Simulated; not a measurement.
# AlBH2 (triplet): one geometry, many settings at scale of all distances = 1.981

Aim: run AlBH2 (triplet) at one geometry under a spread of methods and options, and see what each costs and gives.

Method: the settings change from run to run; program: unnamed code, Gaussian basis.

17 further runs of the same task are left out: 16 that didn't finish, 1 set aside as unsound or not needed.

**1. The system**

The geometry derives from a PBE0/def2-TZVP stationary point (not a proven minimum). All distances are scaled together.

4 atoms, charge 0, spin multiplicity 3.

Atoms are counted from 1 here; the program's logs count them from 0.

No contacts short enough for the rule that draws bonds.

Geometry (Å):

```xyz
4

B     0.0000    0.0000    2.0827
Al    0.0000    0.0000   -1.6987
H     0.0000    0.0000    4.4264
H     0.0000    0.0000   -4.8104
```

**2. NEVPT4(SD)(2,4)/6-31G**

Contents of in.yaml:

```yaml
crystal:
  periodic: [false, false, false]
  atoms:
    - {symbol: B, position_ang: [0.000000, 0.000000, 2.082683]}
    - {symbol: Al, position_ang: [0.000000, 0.000000, -1.698676]}
    - {symbol: H, position_ang: [0.000000, 0.000000, 4.426380]}
    - {symbol: H, position_ang: [0.000000, 0.000000, -4.810387]}
basis:
  gaussian: {orbitals: 6-31G}
magnetization: {spin_polarized: false, initial_magnetization: 2}
correlation: {method: fic_nevpt4_sd, electrons: all, active_space: {window: {electrons: 2, orbitals: 4}, states: [{multiplicity: 3, weights: [1, 1, 1]}]}}
accuracy: high
scf: {lower_state_search: full}
```

On the command line:

```
dft run in.yaml --threads 1 --pin off --events-out ev --progress --plain --max-ram 2393MiB
```

The program printed, cut to the lines that bear on the results:

```text
Functional definition: HF
  name "HF"
  cite "Fock, Z. Phys. 61, 126 (1930) doi:10.1007/BF01340294"
  parent pbe
[...]
559 factors; integrals over basis functions are off by at most 4.8e-9 eV
[...]
mean field -7274.92510078 eV, -267.3485663323 hartree, gradient 9.7e-9 eV, S^2 2.000000; 19 other end points of the search recorded, 0 dependent functions left out
reference -7274.92510078 eV, -267.3485663323 hartree; 11, 9 occupied and 15, 17 virtual orbitals, 559 factors
state -7274.92321912 eV, -267.3484971825 hartree
state -7274.92321912 eV, -267.3484971825 hartree
state -7274.42140776 eV, -267.3300559553 hartree
state -7274.92321912 eV, -267.3484971825 hartree; corrected -7278.24875377 eV, -267.4707083268 hartree
state -7274.92321912 eV, -267.3484971825 hartree; corrected -7278.24875377 eV, -267.4707083268 hartree
state -7274.42140776 eV, -267.3300559553 hartree; corrected -7277.72721191 eV, -267.4515420170 hartree
state -7274.83608343 eV, -267.3452950050 hartree
state -7274.83608343 eV, -267.3452950050 hartree
state -7274.24837260 eV, -267.3236970303 hartree
state -7274.83608343 eV, -267.3452950050 hartree; corrected -7277.83558455 eV, -267.4555246380 hartree
state -7274.83608343 eV, -267.3452950050 hartree; corrected -7277.83558455 eV, -267.4555246380 hartree
state -7274.24837260 eV, -267.3236970303 hartree; corrected -7277.20604242 eV, -267.4323893916 hartree
state -7274.92321912 eV, -267.3484971825 hartree; corrected -7278.24875377 eV, -267.4707083268 hartree
state -7274.92321912 eV, -267.3484971825 hartree; corrected -7278.24875377 eV, -267.4707083268 hartree
state -7274.42140776 eV, -267.3300559553 hartree; corrected -7277.72721191 eV, -267.4515420170 hartree
Total energy: -7278.07490648 eV, -267.4643195568 hartree
```

It took 3.4 s on 1 thread of Arm Neoverse N1, shared host.

From the report: 4 determinants; active occupations (of the averaged states) 1.00, 0.33, 0.33, 0.33.

**3. HF/6-31G**

in.yaml: that of step 2 with these lines changed.

```diff
@@ -10,4 +10,3 @@
 magnetization: {spin_polarized: false, initial_magnetization: 2}
-correlation: {method: fic_nevpt4_sd, electrons: all, active_space: {window: {electrons: 2, orbitals: 4}, states: [{multiplicity: 3, weights: [1, 1, 1]}]}}
-accuracy: high
-scf: {lower_state_search: full}
+hamiltonian: {xc: hf}
+output: {orbitals: {seedname: orbitals}}
```

Same command.

The program printed, cut to the lines that bear on the results:

```text
Functional definition: HF
  name "HF"
  cite "Fock, Z. Phys. 61, 126 (1930) doi:10.1007/BF01340294"
  parent pbe
[...]
328 factors; integrals over basis functions are off by at most 2.7e-4 eV
[...]
mean field -7274.92502534 eV, -267.3485635601 hartree, gradient 1.2e-5 eV, S^2 2.000000; 8 other end points of the search recorded, 0 dependent functions left out
reference -7274.92502534 eV, -267.3485635601 hartree; 11, 9 occupied and 15, 17 virtual orbitals, 328 factors
Total energy: -7274.92502534 eV, -267.3485635601 hartree
```

Run time: 0.82 s. Hardware: 1 thread of Arm Neoverse N1, shared host.

**4. NEVPT2(6,4)/6-31G**

in.yaml: that of step 3 with these lines changed.

```diff
@@ -10,3 +10,3 @@
 magnetization: {spin_polarized: false, initial_magnetization: 2}
-hamiltonian: {xc: hf}
-output: {orbitals: {seedname: orbitals}}
+correlation: {method: sc_nevpt2, electrons: valence, active_space: {window: {electrons: 6, orbitals: 4}}}
+scf: {lower_state_search: full}
```

Same command.

The program printed, cut to the lines that bear on the results:

```text
Functional definition: HF
  name "HF"
  cite "Fock, Z. Phys. 61, 126 (1930) doi:10.1007/BF01340294"
  parent pbe
[...]
328 factors; integrals over basis functions are off by at most 2.7e-4 eV
[...]
mean field -7274.92502534 eV, -267.3485635601 hartree, gradient 3.5e-6 eV, S^2 2.000000; 20 other end points of the search recorded, 0 dependent functions left out
reference -7274.92502534 eV, -267.3485635601 hartree; 11, 9 occupied and 15, 17 virtual orbitals, 328 factors
state -7274.92502534 eV, -267.3485635601 hartree
state -7274.92502534 eV, -267.3485635601 hartree; corrected -7276.61103291 eV, -267.4105231953 hartree
state -7274.83832702 eV, -267.3453774554 hartree
state -7274.83832702 eV, -267.3453774554 hartree; corrected -7276.33841555 eV, -267.4005046923 hartree
state -7274.92502534 eV, -267.3485635601 hartree; corrected -7276.61103291 eV, -267.4105231953 hartree
WARN: 2 active orbitals are nearly empty or full. The corrections depend on them more than the energy does, and are more stable in an active space without them
Total energy: -7276.61103291 eV, -267.4105231953 hartree
```

Run time: 2 s. Hardware: 1 thread of Arm Neoverse N1, shared host.

From the report: 6 determinants; active occupations 2.00, 2.00, 1.00, 1.00. The report marks this result as in doubt.

**5. MRCISD+Q(4,5)/6-31G**

in.yaml: that of step 4 with these lines changed.

```diff
@@ -10,3 +10,2 @@
 magnetization: {spin_polarized: false, initial_magnetization: 2}
-correlation: {method: sc_nevpt2, electrons: valence, active_space: {window: {electrons: 6, orbitals: 4}}}
-scf: {lower_state_search: full}
+correlation: {method: fic_mrcisd_q, electrons: outside_noble_gas, active_space: {window: {electrons: 4, orbitals: 5}}}
```

Same command.

The program printed, cut to the lines that bear on the results:

```text
Functional definition: HF
  name "HF"
  cite "Fock, Z. Phys. 61, 126 (1930) doi:10.1007/BF01340294"
  parent pbe
[...]
328 factors; integrals over basis functions are off by at most 2.7e-4 eV
[...]
mean field -7274.92502534 eV, -267.3485635601 hartree, gradient 3.5e-6 eV, S^2 2.000000; 13 other end points of the search recorded, 0 dependent functions left out
reference -7274.92502534 eV, -267.3485635601 hartree; 11, 9 occupied and 15, 17 virtual orbitals, 328 factors
state -7276.44706703 eV, -267.4044975605 hartree
contracted CI cycle   1: correlation 0.00000000 eV, 0.0000000000 hartree, residual 6.54e0 eV
contracted CI cycle   2: correlation -1.84223853 eV, -0.0677010171 hartree, residual 1.73e0 eV
contracted CI cycle   3: correlation -1.94029141 eV, -0.0713043942 hartree, residual 5.58e-1 eV
[...]
contracted CI cycle   7: correlation -2.41191904 eV, -0.0886363900 hartree, residual 5.96e-2 eV
contracted CI cycle   8: correlation -2.41209120 eV, -0.0886427168 hartree, residual 3.75e-2 eV
contracted CI cycle   9: correlation -2.41215022 eV, -0.0886448855 hartree, residual 2.21e-2 eV
contracted CI cycle  10: correlation -2.41216810 eV, -0.0886455425 hartree, residual 9.30e-3 eV
contracted CI cycle  11: correlation -2.41217139 eV, -0.0886456637 hartree, residual 3.97e-3 eV
contracted CI cycle  12: correlation -2.41217194 eV, -0.0886456839 hartree, residual 1.90e-3 eV
contracted CI cycle  13: correlation -2.41217208 eV, -0.0886456888 hartree, residual 1.03e-3 eV
contracted CI cycle  14: correlation -2.41217211 eV, -0.0886456901 hartree, residual 4.69e-4 eV
state -7275.51241161 eV, -267.3701496072 hartree; corrected -7278.42308028 eV, -267.4771147078 hartree
state -7276.44706703 eV, -267.4044975605 hartree; corrected -7278.61006792 eV, -267.4839863768 hartree
Total energy: -7278.61006792 eV, -267.4839863768 hartree
```

Run time: 4.3 s. Hardware: 1 thread of Arm Neoverse N1, shared host.

From the report: 48 determinants; active occupations 1.73, 1.00, 1.00, 0.27, 0.00.

**6. NEVPT2(4,5)/cc-pVDZ**

in.yaml: that of step 5 with these lines changed.

```diff
@@ -8,4 +8,6 @@
 basis:
-  gaussian: {orbitals: 6-31G}
+  gaussian: {orbitals: cc-pVDZ, fitting: {mean_field: def2-universal-jkfit}}
 magnetization: {spin_polarized: false, initial_magnetization: 2}
-correlation: {method: fic_mrcisd_q, electrons: outside_noble_gas, active_space: {window: {electrons: 4, orbitals: 5}}}
+hamiltonian: {pseudopotentials: {relativity: scalar}}
+correlation: {method: sc_nevpt2, electrons: outside_noble_gas, active_space: {window: {electrons: 4, orbitals: 5}}}
+output: {forces: true}
```

Same command.

The program printed, cut to the lines that bear on the results:

```text
Functional definition: HF
  name "HF"
  cite "Fock, Z. Phys. 61, 126 (1930) doi:10.1007/BF01340294"
  parent pbe
[...]
239 factors; integrals over basis functions are off by at most 6.1e-1 eV
[...]
mean field -7286.60336910 eV, -267.7777347774 hartree, gradient 1.7e-6 eV, S^2 2.000000; 16 other end points of the search recorded, 0 dependent functions left out
reference -7286.60336910 eV, -267.7777347774 hartree; 11, 9 occupied and 31, 33 virtual orbitals, 239 factors
state -7287.79778660 eV, -267.8216288108 hartree
state -7287.79778660 eV, -267.8216288108 hartree; corrected -7289.87323377 eV, -267.8979000874 hartree
state -7287.34712385 eV, -267.8050672601 hartree
state -7287.34712385 eV, -267.8050672601 hartree; corrected -7289.48469174 eV, -267.8836214313 hartree
state -7287.79778660 eV, -267.8216288108 hartree; corrected -7289.87323377 eV, -267.8979000874 hartree
state -7287.62115628 eV, -267.8151377662 hartree
state -7287.62115628 eV, -267.8151377662 hartree; corrected -7289.83501944 eV, -267.8964957367 hartree
state -7287.79778660 eV, -267.8216288108 hartree; corrected -7289.87323377 eV, -267.8979000874 hartree
[...]
WARN: the results are in doubt because close orbitals or states may skew the forces
Total energy: -7289.87323377 eV, -267.8979000874 hartree
Relativity: scalar
Atom 0 at     0.000000     0.000000     2.082683 Å, force     0.000000     0.000000     0.054224 eV/Å
Atom 1 at     0.000000     0.000000    -1.698676 Å, force    -0.000000    -0.000000    -1.010675 eV/Å
Atom 2 at     0.000000     0.000000     4.426380 Å, force    -0.000000    -0.000000    -0.113299 eV/Å
Atom 3 at     0.000000     0.000000    -4.810387 Å, force     0.000000     0.000000     1.069751 eV/Å
Dipole moment:     0.000000    -0.000000     0.485411 e Å
In doubt: close orbitals or states may skew the forces
```

Wall time 5.5 s (1 thread of Arm Neoverse N1, shared host).

From the report: 48 determinants; active occupations 1.74, 1.00, 1.00, 0.26, 0.00. Mind the lines of doubt at the end of the log.

**7. BCCD on ROHF/6-31G**

Contents of in.yaml:

```yaml
crystal:
  periodic: [false, false, false]
  atoms:
    - {symbol: B, position_ang: [0.000000, 0.000000, 2.082683]}
    - {symbol: Al, position_ang: [0.000000, 0.000000, -1.698676]}
    - {symbol: H, position_ang: [0.000000, 0.000000, 4.426380]}
    - {symbol: H, position_ang: [0.000000, 0.000000, -4.810387]}
basis:
  gaussian: {orbitals: 6-31G}
magnetization: {spin_polarized: false, initial_magnetization: 2}
correlation: {method: bccd, electrons: all}
output: {forces: true}
```

Same command.

The program printed, cut to the lines that bear on the results:

```text
Functional definition: HF
  name "HF"
  cite "Fock, Z. Phys. 61, 126 (1930) doi:10.1007/BF01340294"
  parent pbe
[...]
328 factors; integrals over basis functions are off by at most 2.7e-4 eV
[...]
mean field -7274.92502534 eV, -267.3485635601 hartree, gradient 3.5e-6 eV, S^2 2.000000; 17 other end points of the search recorded, 0 dependent functions left out
[...]
determinant -7274.92502534 eV, -267.3485635601 hartree, with singles and doubles -7278.56618513 eV, -267.4823737143 hartree
determinant -7274.83832702 eV, -267.3453774554 hartree, with singles and doubles -7278.26924802 eV, -267.4714614766 hartree
determinant -7274.42833214 eV, -267.3303104216 hartree, with singles and doubles -7278.04267630 eV, -267.4631351195 hartree
determinant -7274.25802644 eV, -267.3240518026 hartree, with singles and doubles -7277.62547640 eV, -267.4478033059 hartree
[...]
determinant -7274.64373196 eV, -267.3382262190 hartree, with singles and doubles -7278.56296349 eV, -267.4822553212 hartree
unrestricted determinant -7275.84468182 eV, -267.3823603122 hartree, S^2 2.7664
reference -7274.92502534 eV, -267.3485635601 hartree; 11, 9 occupied and 15, 17 virtual orbitals, 328 factors
second order -2.13114315 eV of doubles, -0.00423665 eV of singles
cycle   1  -3.64857723 eV  change   -9.0e-3 eV  update   3.4e-2
[...]
cycle  21  -3.62999640 eV  change    1.7e-7 eV  update   1.7e-7
[...]
Total energy: -7278.55502174 eV, -267.4819634673 hartree
Atom 0 at     0.000000     0.000000     2.082683 Å, force     0.000000     0.000000     1.618836 eV/Å
Atom 1 at     0.000000     0.000000    -1.698676 Å, force     0.000000     0.000000     0.080060 eV/Å
Atom 2 at     0.000000     0.000000     4.426380 Å, force     0.000000     0.000000    -1.702790 eV/Å
Atom 3 at     0.000000     0.000000    -4.810387 Å, force     0.000000    -0.000000     0.003893 eV/Å
Dipole moment:    -0.000000    -0.000000    -0.145835 e Å
```

It took 13 s on 1 thread of Arm Neoverse N1, shared host.

From the report: correlation -3.6300 eV; largest double amplitude 0.19.

**8. BCCD on ROHF/6-31G**

in.yaml: that of step 7 with these lines changed.

```diff
@@ -11,2 +11,2 @@
 correlation: {method: bccd, electrons: all}
-output: {forces: true}
+scf: {lower_state_search: off}
```

Launched as before.

The program printed, cut to the lines that bear on the results:

```text
Functional definition: HF
  name "HF"
  cite "Fock, Z. Phys. 61, 126 (1930) doi:10.1007/BF01340294"
  parent pbe
[...]
328 factors; integrals over basis functions are off by at most 2.7e-4 eV
[...]
mean field -7274.92502534 eV, -267.3485635601 hartree, gradient 3.5e-6 eV, S^2 2.000000; 0 other end points of the search recorded, 0 dependent functions left out
reference -7274.92502534 eV, -267.3485635601 hartree; 11, 9 occupied and 15, 17 virtual orbitals, 328 factors
second order -2.13114315 eV of doubles, -0.00423665 eV of singles
cycle   1  -2.91146827 eV  change   -7.8e-1 eV  update   1.3e-1
[...]
cycle  17  -3.63000870 eV  change   -1.7e-5 eV  update   2.4e-5
Total energy: -7278.55503404 eV, -267.4819639192 hartree
Checks for a lower state left out: stability, starts, cluster_reference, orbital_swaps, neighbouring_geometries, increment
```

It took 1.1 s on 1 thread of Arm Neoverse N1, shared host.

From the report: correlation -3.6300 eV; largest double amplitude 0.19.

**9. BCCD(T) on UHF/STO-3G**

in.yaml: that of step 8 with these lines changed.

```diff
@@ -8,5 +8,4 @@
 basis:
-  gaussian: {orbitals: 6-31G}
-magnetization: {spin_polarized: false, initial_magnetization: 2}
-correlation: {method: bccd, electrons: all}
-scf: {lower_state_search: off}
+  gaussian: {orbitals: STO-3G}
+magnetization: {spin_polarized: true, initial_magnetization: 2}
+correlation: {method: bccd_t, electrons: all}
```

The command is unchanged.

The program printed, cut to the lines that bear on the results:

```text
Functional definition: HF
  name "HF"
  cite "Fock, Z. Phys. 61, 126 (1930) doi:10.1007/BF01340294"
  parent pbe
[...]
173 factors; integrals over basis functions are off by at most 1.3e-4 eV
[...]
mean field -7182.59893311 eV, -263.9556422513 hartree, gradient 2.2e-6 eV, S^2 2.971778; 51 other end points of the search recorded, 0 dependent functions left out
determinant -7182.59893311 eV, -263.9556422513 hartree, with singles and doubles -7184.54848607 eV, -264.0272870011 hartree
determinant -7182.55413438 eV, -263.9539959285 hartree, with singles and doubles -7184.51792610 eV, -264.0261639431 hartree
determinant -7182.45866630 eV, -263.9504875413 hartree, with singles and doubles -7184.54618090 eV, -264.0272022877 hartree
determinant -7182.45563538 eV, -263.9503761569 hartree, with singles and doubles -7184.63734982 eV, -264.0305526839 hartree
[...]
determinant -7182.38396038 eV, -263.9477421493 hartree, with singles and doubles -7184.82091378 eV, -264.0372985348 hartree
determinant -7182.28407663 eV, -263.9440714893 hartree, with singles and doubles -7184.81973713 eV, -264.0372552939 hartree
determinant -7180.16654569 eV, -263.8662536624 hartree, with singles and doubles -7184.92035137 eV, -264.0409527989 hartree
determinant -7180.12867996 eV, -263.8648621224 hartree, with singles and doubles -7184.82417958 eV, -264.0374185508 hartree
[...]
reference -7180.16654568 eV, -263.8662536620 hartree; 11, 9 occupied and 5, 7 virtual orbitals, 173 factors
second order -2.61552686 eV of doubles, -0.00000000 eV of singles
cycle   1  -4.84530673 eV  change   -9.2e-2 eV  update   5.6e-2
[...]
cycle  16  -4.75376047 eV  change    5.4e-6 eV  update   3.9e-6
perturbative correction -0.01257069 eV, -0.0004619644 hartree
WARN: these amplitudes may be one of several solutions (largest doubles amplitude 0.41, level shift 5.56 eV)
Total energy: -7184.93287684 eV, -264.0414131013 hartree
```

It took 8 s on 1 thread of Arm Neoverse N1, shared host.

From the report: ⟨S²⟩ of the determinant 2.000 (pure triplet: 2.00); correlation -4.7663 eV; largest double amplitude 0.41. The report flags that the cluster equations may have other roots.

**10. CCSDT on ROHF/STO-3G**

in.yaml: that of step 9 with these lines changed.

```diff
@@ -9,3 +9,3 @@
   gaussian: {orbitals: STO-3G}
-magnetization: {spin_polarized: true, initial_magnetization: 2}
-correlation: {method: bccd_t, electrons: all}
+magnetization: {spin_polarized: false, initial_magnetization: 2}
+correlation: {method: ccsdt, electrons: outside_noble_gas}
```

Same command.

The program printed, cut to the lines that bear on the results:

```text
Functional definition: HF
  name "HF"
  cite "Fock, Z. Phys. 61, 126 (1930) doi:10.1007/BF01340294"
  parent pbe
[...]
232 factors; integrals over basis functions are off by at most 2.9e-8 eV
[...]
mean field -7180.84104593 eV, -263.8910410891 hartree, gradient 6.7e-7 eV, S^2 2.000000; 18 other end points of the search recorded, 0 dependent functions left out
[...]
determinant -7180.84104593 eV, -263.8910410891 hartree, with singles and doubles -7184.26333472 eV, -264.0168078824 hartree
determinant -7180.43801654 eV, -263.8762300321 hartree, with singles and doubles -7183.68622838 eV, -263.9955996155 hartree
determinant -7180.16542389 eV, -263.8662124372 hartree, with singles and doubles -7184.73867276 eV, -264.0342762332 hartree
determinant -7180.16542389 eV, -263.8662124372 hartree, with singles and doubles -7184.73867375 eV, -264.0342762694 hartree
[...]
determinant -7179.98437416 eV, -263.8595589823 hartree, with singles and doubles -7184.44627063 eV, -264.0235306532 hartree
[...]
determinant -7179.25583998 eV, -263.8327858449 hartree, with singles and doubles -7184.70979101 eV, -264.0332148484 hartree
determinant -7179.25583998 eV, -263.8327858449 hartree, with singles and doubles -7184.67458936 eV, -264.0319212118 hartree
unrestricted determinant -7182.59899062 eV, -263.9556443650 hartree, S^2 2.9718
6 core orbitals not correlated: weight in the atoms' cores, before any rotation towards them, 1.000 or more for the frozen orbitals, at most 0.000 for the correlated occupied ones
reference -7180.16542389 eV, -263.8662124372 hartree; 5, 3 occupied and 5, 7 virtual orbitals, 232 factors
second order -2.45535270 eV of doubles, -0.00048074 eV of singles
cycle   1  -2.78843145 eV  change    -1.1e0 eV  update   1.4e-1
[...]
cycle  47  -4.61686712 eV  change   -6.7e-8 eV  update   3.9e-7
WARN: these amplitudes may be one of several solutions (largest doubles amplitude 0.46, level shift 5.56 eV)
Total energy: -7184.78229101 eV, -264.0358791744 hartree
```

It took 5 s on 1 thread of Arm Neoverse N1, shared host.

From the report: correlation -4.6169 eV; T1 0.041; largest double amplitude 0.46. The report flags that the cluster equations may have other roots.

**11. The runs in one table**

Where basis and cores are those of an earlier FCI/6-31G run (-7278.5505 eV), and the state is the same kind, the miss against it is given. † marks a result that the program doubts.

| level | correlated | functions | energy (eV) | from FCI (meV) | time |
| --- | --- | --- | --- | --- | --- |
| NEVPT4(SD)(2,4)/6-31G (mean of several states) | all | 26 | -7278.0749 |  | 3.4 s |
| HF/6-31G |  | 26 | -7274.9250 | 3625.5 | 0.82 s |
| NEVPT2(6,4)/6-31G † | valence | 26 | -7276.6110 |  | 2 s |
| MRCISD+Q(4,5)/6-31G | outside noble gas | 26 | -7278.6101 | -59.5 | 4.3 s |
| NEVPT2(4,5)/cc-pVDZ (relativity set) † | outside noble gas | 42 | -7289.8732 |  | 5.5 s |
| BCCD on ROHF/6-31G | all | 26 | -7278.5550 |  | 13 s |
| BCCD on ROHF/6-31G | all | 26 | -7278.5550 |  | 1.1 s |
| BCCD(T) on UHF/STO-3G † | all | 16 | -7184.9329 |  | 8 s |
| CCSDT on ROHF/STO-3G † | outside noble gas | 16 | -7184.7823 |  | 5 s |

**12. What came out**

| quantity | value |
| --- | --- |
| runs | 9 |
| quickest | HF/6-31G, 0.82 s |
| slowest | BCCD on ROHF/6-31G, 13 s |

Total energies in different bases, with other cores or another treatment of relativity can't be set against each other. BCCD on ROHF/6-31G took 16 times as long as HF/6-31G; the jobs differ in more than the method. Hartree-Fock, CASSCF and CASCI lack dynamic correlation by design.
